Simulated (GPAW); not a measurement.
# PBE/real-space grid (scalar-relativistic datasets) run of SiH2Cl2 (dichlorosilane (DCS))

We compute energy and one-electron properties of SiH2Cl2 (dichlorosilane (DCS)). 

The results are computed with GPAW 26.7.0.

2 further runs of the same task are left out: 1 that didn't finish, 1 set aside as unsound or not needed. Runs told in other sessions of the task aren't counted.

**Measured values to compare with.**

From NIST CCCBDB, for the gas: dipole moment 1.13 D.

How close the calculation comes is told below.

**1. Starting point**

SiH2Cl2 has 5 atoms, charge 0, and is taken as a singlet. SMILES: `Cl[SiH2]Cl`. The shape is that of a PBE0-D4/def2-TZVP optimisation.

Bond lengths: Cl1–Si2 2.040 Å, Si2–Cl3 2.040 Å, Si2–H4 1.476 Å, Si2–H5 1.476 Å. Angles: Cl1–Si2–Cl3 110.1°, Cl1–Si2–H4 108.5°, Cl1–Si2–H5 108.5°, Cl3–Si2–H4 108.5°, Cl3–Si2–H5 108.5°, H4–Si2–H5 112.7°.

**2. Energy and one-electron properties at PBE/real-space grid (scalar-relativistic datasets)**

Contents of cl2h2si.py:

```python
import numpy as np
from ase import Atoms
from ase.units import Bohr, Debye
from gpaw import GPAW

positions_bohr = np.array(
              [[ -1.957945,  -0.743418,   3.041136],
               [  0.258515,  -0.135493,  -0.054613],
               [ -1.510269,   2.261624,  -2.501997],
               [  0.665184,  -2.574185,  -1.343973],
               [  2.639003,   1.051822,   0.781213]])
system = Atoms(['Cl', 'Si', 'Cl', 'H', 'H'], positions=positions_bohr * Bohr)
system.center(vacuum=4.5)

calc = GPAW(mode='fd', xc='PBE', maxiter=150, h=0.18, txt='-')
system.calc = calc

energy = system.get_potential_energy()
print(f'Energy                  {energy:.5f} eV')
forces = system.get_forces()
print('Forces (eV/Ang)')
for symbol, f in zip(system.symbols, forces):
    print(f'{symbol:2} {f[0]:9.4f} {f[1]:9.4f} {f[2]:9.4f}')
dipole = system.get_dipole_moment() / Debye
print(f'Dipole = {np.linalg.norm(dipole):.3f} D')
homo, lumo = calc.get_homo_lumo()
print(f'HOMO = {homo:.3f} eV')
print(f'LUMO                    {lumo:.3f} eV')
print(f'Gap: {lumo - homo:.3f} eV')
```

Run with:

```bash
$ python cl2h2si.py
```

The program printed:

```text
[...]
Number of symmetries: 1
[...]
  Number of IBZ points: 1
[...]
Spin-components: 1 (collinear spins)
Bands:           14
[...]
  Valence electrons: 20.0
[...]
  Grid points: [64 64 68]
  Charge: 0.0  # |e|
[...]
    cutoffs:
[...]
occupation numbers:
  # Zero width
[...]
xc functional:
  name: PBE with 2 nearest neighbor stencil
[...]
|iter     |     time |      energy | eigst |  dens |
[...]
|iter:   1| 00:00:08 |  -19.450432 | +0.89 |       |
[...]
|iter:  15| 00:00:55 |  -18.796392c| -7.89c| -5.51c|
Converged in 15 steps
[...]
Energy contributions relative to reference atoms: (reference = -33021.223366)
Energy contributions:
  Kinetic:          22.166557
  Coulomb:         -23.491566
  Zero:              0.276535
  External:          0.000000
  Xc:              -17.747918
  Entropy:           0.000000
  Spinorbit:         0.000000
  ----------------------------
  Free energy:     -18.796392
  Extrapolated:    -18.796392
dipole moment: (0.206773, -0.092724, -0.033582)  # |e|*Ang
Fermi level: -4.472
Eigenvalues  # (at kpt = [0.000, 0.000, 0.000])
| band index |      eig [eV] | occ [0-2] |
|------------|---------------|-----------|
|          0 |       -21.435 |     2.000 |
|        ... |               |           |
|          2 |       -13.737 |     2.000 |
|          3 |       -10.376 |     2.000 |
|          4 |       -10.175 |     2.000 |
|          5 |       -10.072 |     2.000 |
|          6 |        -8.467 |     2.000 |
|          7 |        -8.337 |     2.000 |
|          8 |        -8.085 |     2.000 |
|          9 |        -7.769 |     2.000 |
|         10 |        -1.175 |     0.000 |
|         11 |        -1.001 |     0.000 |
[...]
Gap: 6.594 eV
Transition (v -> c):
[...]
Forces (eV/Ang)
Cl   -0.2311   -0.0674    0.2955
Si    0.1856   -0.0852   -0.0300
Cl   -0.1629    0.2623   -0.2525
H     0.0277   -0.1731   -0.0869
H     0.1615    0.0836    0.0579
Dipole = 1.100 D
HOMO = -7.769 eV
LUMO                    -1.175 eV
Gap: 6.594 eV
```

Wall time 58 s (1 thread of Intel Xeon Platinum 8175M at 2.50GHz (Skylake/Cascade Lake), shared host); peak memory 0.68 GiB.

**3. Results**

At PBE/real-space grid (scalar-relativistic datasets):

| quantity | value |
| --- | --- |
| energy as printed (from the program's reference atoms) | -18.7964 eV |
| dipole moment | 1.10 D |
| HOMO energy | -7.77 eV |
| LUMO energy | -1.17 eV |
| HOMO–LUMO gap | 6.59 eV |
| largest force on an atom | 0.399 eV/Å |

What this shows: The largest force is 0.40 eV/Å: the shape isn't a stationary point for this species at this level. Experiment gives 1.13 D for the dipole moment (NIST CCCBDB), so the computed value is 0.03 D (2.6 %) too low.
